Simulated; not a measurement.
# CH5NOS2: one molecule under many settings

Aim: run CH5NOS2 under a spread of inputs, and see what each costs and gives.

The runs use an electronic-structure code, Gaussian basis; the settings change from run to run.

### Step 1. The relaxed structure

The geometry comes from an earlier relaxation with PBE0-D4 in a triple-zeta def2 set; it is a stationary point, not always the lowest conformer.

SMILES `NC(O)SS`, 10 atoms, charge 0, spin multiplicity 1.

Atoms are counted from 1 here; the program's logs count them from 0.

Bond lengths: N1–C2 1.421 Å, N1–H6 1.017 Å, N1–H7 1.012 Å, C2–O3 1.394 Å, C2–S4 1.851 Å, C2–H8 1.099 Å, O3–H9 0.964 Å, S4–S5 2.033 Å, S5–H10 1.348 Å. Angles: C2–N1–H6 109.7°, C2–N1–H7 111.5°, H6–N1–H7 108.6°, N1–C2–O3 109.7°, N1–C2–S4 116.7°, N1–C2–H8 109.2°, O3–C2–S4 107.1°, O3–C2–H8 112.2°, S4–C2–H8 101.8°, C2–O3–H9 105.7°, C2–S4–S5 101.4°, S4–S5–H10 98.9°.

### Step 2. PBE0-DH/6-31++G**

This run has multiplicity 3, the search for lower states set to light.

Input file in.yaml:

```yaml
crystal:
  periodic: [false, false, false]
  atoms:
    - {symbol: N, position_ang: [-1.114882, 0.119048, 0.707599]}
    - {symbol: C, position_ang: [-0.209310, -0.748742, 0.038883]}
    - {symbol: O, position_ang: [0.961129, -0.872625, 0.785024]}
    - {symbol: S, position_ang: [0.287977, -0.269927, -1.678877]}
    - {symbol: S, position_ang: [0.863136, 1.660947, -1.406658]}
    - {symbol: H, position_ang: [-0.777443, 1.076853, 0.650891]}
    - {symbol: H, position_ang: [-2.038565, 0.077473, 0.297224]}
    - {symbol: H, position_ang: [-0.697278, -1.719237, -0.131084]}
    - {symbol: H, position_ang: [0.689434, -0.818796, 1.708724]}
    - {symbol: H, position_ang: [2.119101, 1.443907, -0.968826]}
basis:
  gaussian: {orbitals: "6-31++G**"}
magnetization: {spin_polarized: true, initial_magnetization: 2}
hamiltonian: {xc: {name: PBE0-DH}}
scf: {lower_state_search: light}
```

The run is started by

```sh
> dft run in.yaml --threads 4 --pin off --events-out ev --progress --plain --max-ram 10444MiB
```

Output:

```text
Functional definition: PBE0-DH
  name "PBE0-DH"
  cite "Brémond & Adamo, J. Chem. Phys. 135, 024106 (2011) doi:10.1063/1.3604569"
  cite "Perdew, Burke & Ernzerhof, Phys. Rev. Lett. 77, 3865 (1996) doi:10.1103/PhysRevLett.77.3865"
  parameter a = 1/2
  parameter c = 1/8
  exchange = (1 - a)*pbe_x + a*exact_x
  correlation = (1 - c)*pbe_c + c*(mp2_os + mp2_ss)
1181 factors; integrals over basis functions are off by at most 1.2e-3 eV
mean field evaluation 1: about -26297.7404 eV, gradient 3.8e1 eV
mean field evaluation 2: about -26297.8177 eV, gradient 3.8e1 eV
mean field evaluation 4: about -26303.4937 eV, gradient 5.3e0 eV
mean field evaluation 8: about -26303.6763 eV, gradient 8.6e-1 eV
mean field evaluation 16: about -26303.6951 eV, gradient 4.5e-2 eV
mean field evaluation 32: about -26303.6955 eV, gradient 7.4e-5 eV
mean field -26303.69548967 eV, -966.6429799604 hartree, gradient 8.3e-6 eV, S^2 2.012140; 2 other end points of the search recorded, 0 dependent functions left out
13 core orbitals not correlated: weight in the atoms' cores, before any rotation towards them, 1.000 or more for the frozen orbitals, at most 0.000 for the correlated occupied ones
reference -26303.69553376 eV, -966.6429815806 hartree; 17, 15 occupied and 103, 105 virtual orbitals, 1181 factors
second order -25.63880817 eV of doubles, -0.00000000 eV of singles
Total energy: -26306.90038479 eV, -966.7607576833 hartree
```

It took 25 s on 4 threads, shared host.

⟨S²⟩ 2.012.

### Step 3. RPA/def2-mTZVPP

Set apart from the defaults: the search for lower states set to full.

in.yaml, as its differences from that of step 2:

```diff
@@ -14,5 +14,5 @@
 basis:
-  gaussian: {orbitals: "6-31++G**"}
-magnetization: {spin_polarized: true, initial_magnetization: 2}
-hamiltonian: {xc: {name: PBE0-DH}}
-scf: {lower_state_search: light}
+  gaussian: {orbitals: def2-mTZVPP}
+hamiltonian: {xc: {name: HF}}
+correlation: {method: rpa}
+scf: {lower_state_search: full}
```

The command is unchanged.

Output:

```text
Functional definition: HF
  name "HF"
  cite "Fock, Z. Phys. 61, 126 (1930) doi:10.1007/BF01340294"
  parent pbe
  exchange = exact_x
  correlation = 0
1330 factors; integrals over basis functions are off by at most 1.2e-3 eV
mean field evaluation 1: about -26261.6443 eV, gradient 3.8e1 eV
mean field evaluation 2: about -26261.6469 eV, gradient 3.8e1 eV
mean field evaluation 4: about -26264.8543 eV, gradient 3.8e0 eV
mean field evaluation 8: about -26264.9096 eV, gradient 9.3e-2 eV
mean field -26264.90965915 eV, -965.2176269786 hartree, gradient 1.2e-6 eV, S^2 0.000000; 0 other end points of the search recorded, 0 dependent functions left out
13 core orbitals not correlated: weight in the atoms' cores, before any rotation towards them, 1.000 or more for the frozen orbitals, at most 0.000 for the correlated occupied ones
reference -26264.90965915 eV, -965.2176269786 hartree; 16, 16 occupied and 117, 117 virtual orbitals, 1330 factors
Total energy: -26290.70593794 eV, -966.1656227386 hartree
```

Wall time 8.5 s (4 threads, shared host).

### Step 4. PBE-QIDH/x2c-TZVPPall

This run has charge +1, multiplicity 2, atoms shaken by 0.03 Å, a grid of angular degree 11.

Input file in.yaml:

```yaml
crystal:
  periodic: [false, false, false]
  atoms:
    - {symbol: N, position_ang: [-1.115576, 0.138785, 0.732843]}
    - {symbol: C, position_ang: [-0.170313, -0.731961, 0.050672]}
    - {symbol: O, position_ang: [0.945047, -0.856280, 0.798677]}
    - {symbol: S, position_ang: [0.277680, -0.280966, -1.703840]}
    - {symbol: S, position_ang: [0.879399, 1.637685, -1.367095]}
    - {symbol: H, position_ang: [-0.726934, 1.040831, 0.681729]}
    - {symbol: H, position_ang: [-2.039344, 0.097762, 0.296268]}
    - {symbol: H, position_ang: [-0.677319, -1.770841, -0.117489]}
    - {symbol: H, position_ang: [0.683701, -0.769138, 1.778392]}
    - {symbol: H, position_ang: [2.114952, 1.448867, -0.952446]}
basis:
  gaussian: {orbitals: x2c-TZVPPall, final_grid: {core_spheres: 5, valence_spheres: 4, degree: 11}}
total_charge: 1
magnetization: {spin_polarized: true, initial_magnetization: 1}
hamiltonian: {xc: {name: PBE-QIDH}}
```

Same command.

Output, shortened:

```text
Functional definition: PBE-QIDH
  name "PBE-QIDH"
  cite "Brémond, Sancho-García, Pérez-Jiménez & Adamo, J. Chem. Phys. 141, 031101 (2014) doi:10.1063/1.4890314"
  cite "Perdew, Burke & Ernzerhof, Phys. Rev. Lett. 77, 3865 (1996) doi:10.1103/PhysRevLett.77.3865"
[...]
1500 factors; integrals over basis functions are off by at most 1.1e-3 eV
[...]
mean field -26353.43948028 eV, -968.4710378975 hartree, gradient 8.1e-6 eV, S^2 0.763981; 2 other end points of the search recorded, 0 dependent functions left out
13 core orbitals not correlated: weight in the atoms' cores, before any rotation towards them, 1.000 or more for the frozen orbitals, at most 0.000 for the correlated occupied ones
reference -26353.43948596 eV, -968.4710381061 hartree; 16, 15 occupied and 218, 219 virtual orbitals, 1500 factors
second order -29.27093313 eV of doubles, -0.00000000 eV of singles
Total energy: -26363.19646367 eV, -968.8296004234 hartree
Relativity: scalar
```

Wall time 43 s (4 threads, shared host); peak memory 0.81 GiB.

⟨S²⟩ 0.764.

### Step 5. B2PLYP/def2-TZVPP

This run has atoms shaken by 0.08 Å, density fitting with cc-pVTZ-jkfit.

Input file in.yaml:

```yaml
crystal:
  periodic: [false, false, false]
  atoms:
    - {symbol: N, position_ang: [-1.150279, 0.119808, 0.655054]}
    - {symbol: C, position_ang: [-0.115668, -0.714887, 0.022789]}
    - {symbol: O, position_ang: [1.077076, -0.841876, 0.625007]}
    - {symbol: S, position_ang: [0.287967, -0.338050, -1.614963]}
    - {symbol: S, position_ang: [0.977547, 1.526396, -1.414878]}
    - {symbol: H, position_ang: [-0.784734, 1.135296, 0.614569]}
    - {symbol: H, position_ang: [-2.146967, 0.113634, 0.320777]}
    - {symbol: H, position_ang: [-0.658469, -1.742314, -0.147698]}
    - {symbol: H, position_ang: [0.637351, -0.758991, 1.865431]}
    - {symbol: H, position_ang: [2.081915, 1.438729, -1.015731]}
basis:
  gaussian: {orbitals: def2-TZVPP, fitting: {mean_field: cc-pVTZ-jkfit}}
hamiltonian: {xc: {name: B2PLYP}}
```

Same command.

Output, shortened:

```text
Functional definition: B2PLYP
  name "B2PLYP"
  cite "Grimme, J. Chem. Phys. 124, 034108 (2006) doi:10.1063/1.2148954"
  cite "Becke, Phys. Rev. A 38, 3098 (1988) doi:10.1103/PhysRevA.38.3098"
  cite "Lee, Yang & Parr, Phys. Rev. B 37, 785 (1988) doi:10.1103/PhysRevB.37.785"
[...]
629 factors; integrals over basis functions are off by at most 1.3e0 eV
[...]
mean field -26306.87822584 eV, -966.7599433572 hartree, gradient 1.9e-6 eV, S^2 0.000000; 0 other end points of the search recorded, 0 dependent functions left out
13 core orbitals not correlated: weight in the atoms' cores, before any rotation towards them, 1.000 or more for the frozen orbitals, at most 0.000 for the correlated occupied ones
reference -26306.87838439 eV, -966.7599491839 hartree; 16, 16 occupied and 218, 218 virtual orbitals, 629 factors
second order -33.35486320 eV of doubles, -0.00000000 eV of singles
Total energy: -26315.88419746 eV, -967.0909067096 hartree
```

It took 11 s on 4 threads, shared host.

### Step 6. CAM-B3LYP/def2-TZVPD

Options: atoms shaken by 0.15 Å.

Input file in.yaml:

```yaml
crystal:
  periodic: [false, false, false]
  atoms:
    - {symbol: N, position_ang: [-1.205185, 0.187308, 0.606494]}
    - {symbol: C, position_ang: [-0.407983, -0.914619, 0.019185]}
    - {symbol: O, position_ang: [1.242096, -0.832220, 0.756278]}
    - {symbol: S, position_ang: [0.246044, -0.214868, -1.732144]}
    - {symbol: S, position_ang: [1.065455, 1.659076, -1.533867]}
    - {symbol: H, position_ang: [-0.620001, 0.934883, 0.796814]}
    - {symbol: H, position_ang: [-2.105608, 0.119516, 0.331607]}
    - {symbol: H, position_ang: [-0.734609, -1.679672, -0.284539]}
    - {symbol: H, position_ang: [0.655033, -0.886819, 1.523168]}
    - {symbol: H, position_ang: [1.921028, 1.388447, -0.949340]}
basis:
  gaussian: {orbitals: def2-TZVPD}
hamiltonian: {xc: {name: CAM-B3LYP}}
output: {forces: true}
```

The command is unchanged.

Output, shortened:

```text
Functional definition: CAM-B3LYP
  name "CAM-B3LYP"
  cite "Yanai, Tew & Handy, Chem. Phys. Lett. 393, 51 (2004) doi:10.1016/j.cplett.2004.06.011"
  cite "Iikura, Tsuneda, Yanai & Hirao, J. Chem. Phys. 115, 3540 (2001) doi:10.1063/1.1383587"
  cite "Becke, Phys. Rev. A 38, 3098 (1988) doi:10.1103/PhysRevA.38.3098"
  cite "Lee, Yang & Parr, Phys. Rev. B 37, 785 (1988) doi:10.1103/PhysRevB.37.785"
  cite "Vosko, Wilk & Nusair, Can. J. Phys. 58, 1200 (1980) doi:10.1139/p80-159"
[...]
  # Exact exchange under (alpha + beta erf(omega r))/r, Becke's under what is left of 1/r.
[...]
1384 factors; their error is unknown
515 factors; integrals over basis functions are off by at most 2.8e-5 eV
[...]
mean field -26321.91006831 eV, -967.3123533788 hartree, gradient 8.6e-5 eV, S^2 0.000000; 0 other end points of the search recorded, 0 dependent functions left out
[...]
Atom 0 at    -1.205185     0.187308     0.606494 Å, force     4.221826    -6.096956     0.803372 eV/Å
Atom 1 at    -0.407983    -0.914619     0.019185 Å, force     8.231787    17.027616     2.086102 eV/Å
Atom 2 at     1.242096    -0.832220     0.756278 Å, force    -5.468255    -0.929476    -0.896596 eV/Å
Atom 3 at     0.246044    -0.214868    -1.732144 Å, force    -0.195979    -1.113614    -0.044723 eV/Å
Atom 4 at     1.065455     1.659076    -1.533867 Å, force   -12.598500     3.495807    -7.568003 eV/Å
Atom 5 at    -0.620001     0.934883     0.796814 Å, force     0.310234     2.114369    -0.037647 eV/Å
Atom 6 at    -2.105608     0.119516     0.331607 Å, force    -3.292987     0.785699    -0.722832 eV/Å
Atom 7 at    -0.734609    -1.679672    -0.284539 Å, force    -4.762398   -11.423021    -3.033159 eV/Å
Atom 8 at     0.655033    -0.886819     1.523168 Å, force     1.326932     0.046151     1.326554 eV/Å
Atom 9 at     1.921028     1.388447    -0.949340 Å, force    12.227340    -3.906574     8.086932 eV/Å
Dipole moment:    -0.538619    -0.015921     0.343693 e Å
```

Wall time 18 s (4 threads, shared host); peak memory 0.99 GiB.

Largest force 19.028 eV/Å, dipole 3.07 D.

[end of part 1 of 2]
